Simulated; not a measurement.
W (bcc (W type)): measured values beside static-lattice DFT from the program (plane waves, PAW), each functional on its own relaxed cell.

Basis and source of the measured values:
- a, V: static lattice; 0 K; static lattice: zero-point anharmonic expansion removed; as given in Daniel Mejia-Rodriguez, S. B. Trickey, Physical review. B. (2018), arXiv:1807.09216
- B₀: static lattice; 0 K; zero-point energy and finite temperature contributions removed; as given in Vázquez-Parga, Fernández-Martínez, Viñes, J. Chem. Theory Comput. (2023), doi:10.1021/acs.jctc.3c00612
- C11, C12, C44: 0 K or low temperature; 0 K; extrapolated to 0 K; zero-point effects included; as given in Rui Wang, Xiaoxiao Ma, Linfeng Zhang et al., Physical Review Materials (2022), arXiv:2209.12322

```csv
quantity,measured,LDA,PBE,PBEsol,r²SCAN
a (Å),…,3.136,3.184,3.155,3.169
V (Å³/atom),…,15.42,16.14,15.70,15.91
B₀ (GPa),…,335,304,324,319
C11 (GPa),…,567,–,548,556
C12 (GPa),…,219,–,211,203
C44 (GPa),…,150,–,150,151
```

**Question.** Complete the blanks.

**Answer.** 
- a (Å), measured: 3.160
- V (Å³/atom), measured: 15.78
- B₀ (GPa), measured: 312
- C11 (GPa), measured: 533
- C12 (GPa), measured: 205
- C44 (GPa), measured: 163

Errors where the measurement is reduced to the static lattice: a: LDA -0.8 %, PBE 0.8 %, PBEsol -0.2 %, r²SCAN 0.3 %; V: LDA -2.2 %, PBE 2.3 %, PBEsol -0.5 %, r²SCAN 0.9 %; B₀: LDA 7.4 %, PBE -2.7 %, PBEsol 3.9 %, r²SCAN 2.2 %.

Where the basis is not the static lattice, differences also hold thermal and zero-point effects, which the calculations leave out.

All cells were relaxed under the symmetry of their starts (and spin orders); stability against distortions was not tested throughout. Named crystals with no word on spin ran without spin polarisation. Spin–orbit coupling is left out wherever it is not named.

Potentials: the earlier of the program's two PAW sets. The files were generated under PBE; for other functionals the program regenerates the frozen cores, and for LDA and PBEsol the local potential too.

The program is a plane-wave DFT code.
